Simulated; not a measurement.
# H₃O (doublet): correlated methods under varied settings at distance H1–H2 along a hydrogen transfer = 0.745 Å

Aim: run H₃O (doublet) at one geometry under a spread of methods and options, and see what each costs and gives.

Program: an electronic-structure code, Gaussian basis. Level of theory: the settings change from run to run. These are calculated values, not measurements.

5 further runs of the same task are left out: 4 that didn't finish, 1 set aside as unsound or not needed.

## Step 1: The geometry

The geometry derives from fragments relaxed apart (PBE0/def2-TZVP) and kept rigid, so it is no stationary point. A hydrogen atom is moved between rigid fragments.

4 atoms, charge 0, spin multiplicity 2.

Atoms are counted from 1 here; the program's logs count them from 0.

Bond lengths: H1–H2 0.745 Å, O3–H4 0.973 Å.

Coordinates:

```xyz
4
H3O
H    -2.0563    0.0498    0.0000
H    -1.3113    0.0498    0.0000
O     0.1847    0.0498    0.0000
H     0.4365   -0.8901    0.0000
```

## Step 2: HF/aug-cc-pVDZ

in.yaml

```yaml
crystal:
  periodic: [false, false, false]
  atoms:
    - {symbol: H, position_ang: [-2.056341, 0.049803, 0.000000]}
    - {symbol: H, position_ang: [-1.311341, 0.049803, 0.000000]}
    - {symbol: O, position_ang: [0.184659, 0.049803, 0.000000]}
    - {symbol: H, position_ang: [0.436518, -0.890147, 0.000000]}
basis:
  gaussian: {orbitals: aug-cc-pVDZ}
magnetization: {spin_polarized: true, initial_magnetization: 1}
hamiltonian: {xc: hf}
output: {orbitals: {seedname: orbitals}}
```

Command:

```sh
$ dft run in.yaml --threads 1 --pin off --events-out ev --progress --plain --max-ram 2393MiB
```

The log of the run:

```text
Functional definition: HF
  name "HF"
  cite "Fock, Z. Phys. 61, 126 (1930) doi:10.1007/BF01340294"
  parent pbe
  exchange = exact_x
  correlation = 0
408 factors; their error is unknown
mean field evaluation 1: about -2079.5674 eV, gradient 1.8e1 eV
mean field evaluation 2: about -2081.1378 eV, gradient 1.2e1 eV
mean field evaluation 4: about -2081.8673 eV, gradient 9.9e-1 eV
mean field evaluation 8: about -2081.8955 eV, gradient 1.2e-1 eV
mean field evaluation 16: about -2079.6141 eV, gradient 1.8e1 eV
mean field evaluation 32: about -2081.5858 eV, gradient 5.9e0 eV
mean field -2081.94036999 eV, -76.5098974072 hartree, gradient 9.0e-6 eV, S^2 0.765405; 3 other end points of the search recorded, 0 dependent functions left out
reference -2081.94036999 eV, -76.5098974072 hartree; 6, 5 occupied and 44, 45 virtual orbitals, 408 factors
Total energy: -2081.94036999 eV, -76.5098974072 hartree
```

It took 0.3 s on 1 thread of Arm Neoverse V1, shared host.

From the report: ⟨S²⟩ of the determinant 0.765 (pure doublet: 0.75).

## Step 3: BCCD/def2-mTZVP

Edit in.yaml of step 2 so:

```diff
@@ -8,5 +8,5 @@
 basis:
-  gaussian: {orbitals: aug-cc-pVDZ}
-magnetization: {spin_polarized: true, initial_magnetization: 1}
-hamiltonian: {xc: hf}
-output: {orbitals: {seedname: orbitals}}
+  gaussian: {orbitals: def2-mTZVP}
+magnetization: {spin_polarized: false, initial_magnetization: 1}
+hamiltonian: {xc: {name: r2SCAN}, pseudopotentials: {relativity: none}}
+correlation: {method: bccd, electrons: valence}
```

The command is unchanged.

The log of the run, cut to the lines that bear on the results:

```text
Functional definition: r2SCAN
  name "r2SCAN"
  cite "Furness, Kaplan, Ning, Perdew & Sun, J. Phys. Chem. Lett. 11, 8208 (2020) doi:10.1021/acs.jpclett.0c02405"
  cite "Furness, Kaplan, Ning, Perdew & Sun, J. Phys. Chem. Lett. 11, 9248 (2020) doi:10.1021/acs.jpclett.0c03077"
  parent r2scan
[...]
321 factors; integrals over basis functions are off by at most 1.2e-3 eV
[...]
mean field -2092.17430432 eV, -76.8859875572 hartree, gradient 8.0e-6 eV, S^2 0.750000; 3 other end points of the search recorded, 0 dependent functions left out
[...]
1 core orbitals not correlated: weight in the atoms' cores, before any rotation towards them, 1.000 or more for the frozen orbitals, at most 0.000 for the correlated occupied ones
reference -2081.68691974 eV, -76.5005832823 hartree; 5, 4 occupied and 27, 28 virtual orbitals, 321 factors
second order -5.58366208 eV of doubles, -0.36263491 eV of singles
cycle   1  -5.98012462 eV  change   -2.9e-2 eV  update   5.6e-2
[...]
cycle  11  -6.18992258 eV  change   -3.8e-6 eV  update   1.0e-5
Total energy: -2087.87684232 eV, -76.7280587414 hartree
```

Run time: 2.1 s. Hardware: 1 thread of Arm Neoverse V1, shared host.

From the report: correlation -6.1899 eV; largest double amplitude 0.04.

## Step 4: BCCD(T) on ROHF/6-31G

Edit in.yaml of step 3 so:

```diff
@@ -8,5 +8,5 @@
 basis:
-  gaussian: {orbitals: def2-mTZVP}
+  gaussian: {orbitals: 6-31G}
 magnetization: {spin_polarized: false, initial_magnetization: 1}
-hamiltonian: {xc: {name: r2SCAN}, pseudopotentials: {relativity: none}}
-correlation: {method: bccd, electrons: valence}
+hamiltonian: {pseudopotentials: {relativity: scalar}}
+correlation: {method: bccd_t, electrons: all}
```

The command is unchanged.

The log of the run, cut to the lines that bear on the results:

```text
Functional definition: HF
  name "HF"
  cite "Fock, Z. Phys. 61, 126 (1930) doi:10.1007/BF01340294"
  parent pbe
[...]
171 factors; integrals over basis functions are off by at most 1.3e-3 eV
[...]
mean field -2082.05393002 eV, -76.5140706614 hartree, gradient 2.7e-6 eV, S^2 0.750000; 6 other end points of the search recorded, 0 dependent functions left out
[...]
determinant -2082.05393002 eV, -76.5140706614 hartree, with singles and doubles -2085.63212572 eV, -76.6455669280 hartree
determinant -2081.75285133 eV, -76.5030062235 hartree, with singles and doubles -2085.13774588 eV, -76.6273988038 hartree
determinant -2082.05393002 eV, -76.5140706614 hartree, with singles and doubles -2085.63268173 eV, -76.6455873610 hartree
determinant -2081.75285133 eV, -76.5030062235 hartree, with singles and doubles -2085.13807157 eV, -76.6274107728 hartree
reference -2082.05393002 eV, -76.5140706614 hartree; 6, 5 occupied and 9, 10 virtual orbitals, 171 factors
second order -3.04676506 eV of doubles, -0.03983843 eV of singles
cycle   1  -3.57410414 eV  change    4.6e-3 eV  update   5.1e-3
[...]
cycle   8  -3.57194807 eV  change   -8.4e-6 eV  update   1.4e-5
perturbative correction -0.03405062 eV, -0.0012513372 hartree
Total energy: -2085.65992871 eV, -76.6465886691 hartree
Relativity: scalar
```

It took 1.1 s on 1 thread of Arm Neoverse V1, shared host.

From the report: correlation -3.6060 eV; largest double amplitude 0.05.

## Step 5: MRCISD+Q(9,7)/6-31G*

Edit in.yaml of step 4 so:

```diff
@@ -8,5 +8,5 @@
 basis:
-  gaussian: {orbitals: 6-31G}
+  gaussian: {orbitals: "6-31G*", point_charges: [{charge: -1.00, position_ang: [4.891, -0.823, 0.356]}]}
 magnetization: {spin_polarized: false, initial_magnetization: 1}
-hamiltonian: {pseudopotentials: {relativity: scalar}}
-correlation: {method: bccd_t, electrons: all}
+correlation: {method: fic_mrcisd_q, electrons: outside_noble_gas, active_space: {window: {electrons: 9, orbitals: 7}}}
+scf: {lower_state_search: off}
```

Launched as before.

The log of the run, cut to the lines that bear on the results:

```text
Functional definition: HF
  name "HF"
  cite "Fock, Z. Phys. 61, 126 (1930) doi:10.1007/BF01340294"
  parent pbe
[...]
221 factors; integrals over basis functions are off by at most 1.2e-3 eV
[...]
mean field -2081.28703339 eV, -76.4858877300 hartree, gradient 1.4e-6 eV, S^2 0.750000; 0 other end points of the search recorded, 0 dependent functions left out
reference -2081.28703339 eV, -76.4858877300 hartree; 6, 5 occupied and 15, 16 virtual orbitals, 221 factors
state -2082.59829441 eV, -76.5340756838 hartree
contracted CI cycle   1: correlation 0.00000000 eV, 0.0000000000 hartree, residual 2.03e1 eV
contracted CI cycle   2: correlation -3.60839809 eV, -0.1326061839 hartree, residual 3.58e0 eV
contracted CI cycle   3: correlation -3.73591123 eV, -0.1372922055 hartree, residual 7.98e-1 eV
contracted CI cycle   4: correlation -3.74320289 eV, -0.1375601690 hartree, residual 2.06e-1 eV
contracted CI cycle   5: correlation -3.74364700 eV, -0.1375764898 hartree, residual 4.57e-2 eV
contracted CI cycle   6: correlation -3.74366944 eV, -0.1375773144 hartree, residual 9.90e-3 eV
contracted CI cycle   7: correlation -3.74367048 eV, -0.1375773526 hartree, residual 1.93e-3 eV
contracted CI cycle   8: correlation -3.74367052 eV, -0.1375773540 hartree, residual 3.85e-4 eV
state -2082.59829441 eV, -76.5340756838 hartree; corrected -2086.48454338 eV, -76.6768926991 hartree
Total energy: -2086.48454338 eV, -76.6768926991 hartree
Checks for a lower state left out: stability, starts, cluster_reference, orbital_swaps, neighbouring_geometries, increment
```

Run time: 1.6 s. Hardware: 1 thread of Arm Neoverse V1, shared host.

From the report: 735 determinants; active occupations 2.00, 2.00, 1.98, 1.98, 1.00, 0.03, 0.02.

## Step 6: BCCD(T) on UHF/cc-pVDZ

in.yaml

```yaml
crystal:
  periodic: [false, false, false]
  atoms:
    - {symbol: H, position_ang: [-2.056341, 0.049803, 0.000000]}
    - {symbol: H, position_ang: [-1.311341, 0.049803, 0.000000]}
    - {symbol: O, position_ang: [0.184659, 0.049803, 0.000000]}
    - {symbol: H, position_ang: [0.436518, -0.890147, 0.000000]}
basis:
  gaussian: {orbitals: cc-pVDZ}
magnetization: {spin_polarized: true, initial_magnetization: 1}
correlation: {method: bccd_t, electrons: all}
```

Same command.

The log of the run, cut to the lines that bear on the results:

```text
Functional definition: HF
  name "HF"
  cite "Fock, Z. Phys. 61, 126 (1930) doi:10.1007/BF01340294"
  parent pbe
[...]
257 factors; integrals over basis functions are off by at most 1.5e-3 eV
[...]
mean field -2081.68322666 eV, -76.5004475643 hartree, gradient 3.5e-6 eV, S^2 0.762504; 6 other end points of the search recorded, 0 dependent functions left out
determinant -2081.68322666 eV, -76.5004475643 hartree, with singles and doubles -2087.37011019 eV, -76.7094366790 hartree
determinant -2081.35984513 eV, -76.4885635120 hartree, with singles and doubles -2086.94261340 eV, -76.6937264619 hartree
determinant -2081.68322666 eV, -76.5004475643 hartree, with singles and doubles -2087.37034685 eV, -76.7094453764 hartree
determinant -2081.35984513 eV, -76.4885635120 hartree, with singles and doubles -2086.94289256 eV, -76.6937367207 hartree
reference -2081.68322666 eV, -76.5004475643 hartree; 6, 5 occupied and 23, 24 virtual orbitals, 257 factors
second order -5.07077540 eV of doubles, -0.00000000 eV of singles
cycle   1  -5.67927106 eV  change    7.8e-3 eV  update   3.0e-3
[...]
cycle   8  -5.67921597 eV  change   -4.4e-6 eV  update   9.5e-6
perturbative correction -0.08042579 eV, -0.0029555931 hartree
Total energy: -2087.44286842 eV, -76.7121104949 hartree
```

Run time: 1.7 s. Hardware: 1 thread of Arm Neoverse V1, shared host.

From the report: ⟨S²⟩ of the determinant 0.763 (pure doublet: 0.75); correlation -5.7596 eV; largest double amplitude 0.04.

## Step 7: MRCISD+Q(relaxed)(9,5)/6-31G

Edit in.yaml of step 6 so:

```diff
@@ -8,4 +8,5 @@
 basis:
-  gaussian: {orbitals: cc-pVDZ}
-magnetization: {spin_polarized: true, initial_magnetization: 1}
-correlation: {method: bccd_t, electrons: all}
+  gaussian: {orbitals: 6-31G}
+magnetization: {spin_polarized: false, initial_magnetization: 1}
+correlation: {method: fic_mrcisd_q_relaxed, electrons: all, active_space: {window: {electrons: 9, orbitals: 5}, states: [{multiplicity: 2, weights: [1, 0.5, 1]}]}}
+scf: {lower_state_search: full}
```

Same command.

The log of the run, cut to the lines that bear on the results:

```text
Functional definition: HF
  name "HF"
  cite "Fock, Z. Phys. 61, 126 (1930) doi:10.1007/BF01340294"
  parent pbe
[...]
267 factors; integrals over basis functions are off by at most 5.6e-8 eV
[...]
mean field -2080.72113738 eV, -76.4650914352 hartree, gradient 2.7e-6 eV, S^2 0.750000; 9 other end points of the search recorded, 0 dependent functions left out
reference -2080.72113738 eV, -76.4650914352 hartree; 6, 5 occupied and 9, 10 virtual orbitals, 267 factors
state -2080.68422007 eV, -76.4637347492 hartree
state -2080.37194836 eV, -76.4522589756 hartree
state -2076.24779984 eV, -76.3006993127 hartree
contracted CI cycle   1: correlation 0.00000000 eV, 0.0000000000 hartree, residual 1.77e1 eV
contracted CI cycle   2: correlation -3.21242200 eV, -0.1180543311 hartree, residual 3.84e0 eV
contracted CI cycle   3: correlation -3.40728207 eV, -0.1252153065 hartree, residual 1.73e0 eV
[...]
contracted CI cycle   5: correlation -3.37510484 eV, -0.1240328150 hartree, residual 9.31e-1 eV
contracted CI cycle   6: correlation -3.37882253 eV, -0.1241694376 hartree, residual 3.72e-1 eV
contracted CI cycle   7: correlation -3.38067290 eV, -0.1242374376 hartree, residual 1.30e-1 eV
contracted CI cycle   8: correlation -3.38093073 eV, -0.1242469125 hartree, residual 4.83e-2 eV
contracted CI cycle   9: correlation -3.38097069 eV, -0.1242483811 hartree, residual 3.02e-2 eV
contracted CI cycle  10: correlation -3.38097782 eV, -0.1242486431 hartree, residual 1.08e-2 eV
contracted CI cycle  11: correlation -3.38097758 eV, -0.1242486344 hartree, residual 1.01e-2 eV
contracted CI cycle  12: correlation -3.38097908 eV, -0.1242486894 hartree, residual 3.75e-3 eV
contracted CI cycle  13: correlation -3.38097920 eV, -0.1242486941 hartree, residual 8.97e-4 eV
state -2076.24779984 eV, -76.3006993127 hartree; corrected -2079.79568512 eV, -76.4310816920 hartree
Total energy: -2082.40705766 eV, -76.5270478628 hartree
```

Run time: 0.69 s. Hardware: 1 thread of Arm Neoverse V1, shared host.

From the report: 4 determinants; active occupations (of the averaged states) 2.00, 2.00, 1.80, 1.60, 1.60.

## Step 8: CASCI(3,4)/def2-SVP

in.yaml

```yaml
crystal:
  periodic: [false, false, false]
  atoms:
    - {symbol: H, position_ang: [-2.056341, 0.049803, 0.000000]}
    - {symbol: H, position_ang: [-1.311341, 0.049803, 0.000000]}
    - {symbol: O, position_ang: [0.184659, 0.049803, 0.000000]}
    - {symbol: H, position_ang: [0.436518, -0.890147, 0.000000]}
basis:
  gaussian: {orbitals: def2-SVP}
magnetization: {spin_polarized: false, initial_magnetization: 1}
correlation: {active_space: {window: {electrons: 3, orbitals: 4}, fixed_orbitals: true, states: [{multiplicity: 2, weights: [1, 1, 1]}]}}
```

The command is unchanged.

The log of the run:

```text
Functional definition: HF
  name "HF"
  cite "Fock, Z. Phys. 61, 126 (1930) doi:10.1007/BF01340294"
  parent pbe
  exchange = exact_x
  correlation = 0
454 factors; integrals over basis functions are off by at most 2.2e-7 eV
mean field evaluation 1: about -2077.2203 eV, gradient 2.2e1 eV
mean field evaluation 2: about -2077.2204 eV, gradient 2.2e1 eV
mean field evaluation 4: about -2079.4879 eV, gradient 3.5e0 eV
mean field evaluation 8: about -2079.6538 eV, gradient 1.4e-1 eV
mean field evaluation 16: about -2079.3686 eV, gradient 2.7e-5 eV
mean field evaluation 32: about -2079.4925 eV, gradient 2.4e0 eV
mean field -2079.65428798 eV, -76.4258854430 hartree, gradient 3.7e-6 eV, S^2 0.750000; 6 other end points of the search recorded, 0 dependent functions left out
reference -2079.65428798 eV, -76.4258854430 hartree; 6, 5 occupied and 23, 24 virtual orbitals, 454 factors
state -2079.65720158 eV, -76.4259925156 hartree
state -2079.28352546 eV, -76.4122601716 hartree
state -2069.13286922 eV, -76.0392304351 hartree
Total energy: -2076.02453208 eV, -76.2924943741 hartree
```

Wall time 0.24 s (1 thread of Arm Neoverse V1, shared host).

From the report: 12 determinants; active occupations (of the averaged states) 1.33, 1.33, 0.33, 0.00.

## Step 9: CCSDT on UHF/6-31++G**

in.yaml

```yaml
crystal:
  periodic: [false, false, false]
  atoms:
    - {symbol: H, position_ang: [-2.056341, 0.049803, 0.000000]}
    - {symbol: H, position_ang: [-1.311341, 0.049803, 0.000000]}
    - {symbol: O, position_ang: [0.184659, 0.049803, 0.000000]}
    - {symbol: H, position_ang: [0.436518, -0.890147, 0.000000]}
basis:
  gaussian: {orbitals: "6-31++G**"}
magnetization: {spin_polarized: true, initial_magnetization: 1}
correlation: {method: ccsdt, electrons: outside_noble_gas, diis_vectors: 1}
scf: {lower_state_search: full}
```

Launched as before.

The log of the run, cut to the lines that bear on the results:

```text
Functional definition: HF
  name "HF"
  cite "Fock, Z. Phys. 61, 126 (1930) doi:10.1007/BF01340294"
  parent pbe
[...]
574 factors; integrals over basis functions are off by at most 2.4e-7 eV
[...]
mean field -2081.72548018 eV, -76.5020003524 hartree, gradient 8.2e-6 eV, S^2 0.764672; 7 other end points of the search recorded, 0 dependent functions left out
determinant -2081.72548018 eV, -76.5020003524 hartree, with singles and doubles -2087.30513763 eV, -76.7070489818 hartree
determinant -2081.35480432 eV, -76.4883782658 hartree, with singles and doubles -2086.77476305 eV, -76.6875580755 hartree
determinant -2081.72548018 eV, -76.5020003524 hartree, with singles and doubles -2087.31358172 eV, -76.7073592963 hartree
determinant -2081.35480432 eV, -76.4883782658 hartree, with singles and doubles -2086.77258800 eV, -76.6874781439 hartree
1 core orbitals not correlated: weight in the atoms' cores, before any rotation towards them, 1.000 or more for the frozen orbitals, at most 0.000 for the correlated occupied ones
reference -2081.72548018 eV, -76.5020003524 hartree; 5, 4 occupied and 31, 32 virtual orbitals, 574 factors
second order -4.98476507 eV of doubles, -0.00000000 eV of singles
cycle   1  -5.35131858 eV  change   -3.7e-1 eV  update   6.1e-2
[...]
cycle  43  -5.68420713 eV  change   -1.5e-7 eV  update   6.4e-7
Total energy: -2087.40968732 eV, -76.7108911118 hartree
```

Wall time 13 s (1 thread of Arm Neoverse V1, shared host).

From the report: ⟨S²⟩ of the determinant 0.765 (pure doublet: 0.75); correlation -5.6842 eV; T1 0.021; largest double amplitude 0.04.

## Step 10: The runs in one table

```tsv
level	correlated	functions	energy (eV)	time
HF/aug-cc-pVDZ		50	-2081.9404	0.3 s
BCCD/def2-mTZVP (on r2SCAN orbitals)	valence	33	-2087.8768	2.1 s
BCCD(T) on ROHF/6-31G (relativity set)	all	15	-2085.6599	1.1 s
MRCISD+Q(9,7)/6-31G* (beside a point charge)	outside noble gas	21	-2086.4845	1.6 s
BCCD(T) on UHF/cc-pVDZ	all	29	-2087.4429	1.7 s
MRCISD+Q(relaxed)(9,5)/6-31G (mean of several states)	all	15	-2082.4071	0.69 s
CASCI(3,4)/def2-SVP (mean of several states)		29	-2076.0245	0.24 s
CCSDT on UHF/6-31++G**	outside noble gas	37	-2087.4097	13 s
```

## Step 11: What came out

```
quantity                                                 value
    runs                                                     8
quickest  CASCI(3,4)/def2-SVP (mean of several states), 0.24 s
 slowest                          CCSDT on UHF/6-31++G**, 13 s
```

In words: Total energies in different bases, with other cores or another treatment of relativity can't be set against each other. CCSDT on UHF/6-31++G** took 54 times as long as CASCI(3,4)/def2-SVP (mean of several states); the jobs differ in more than the method.
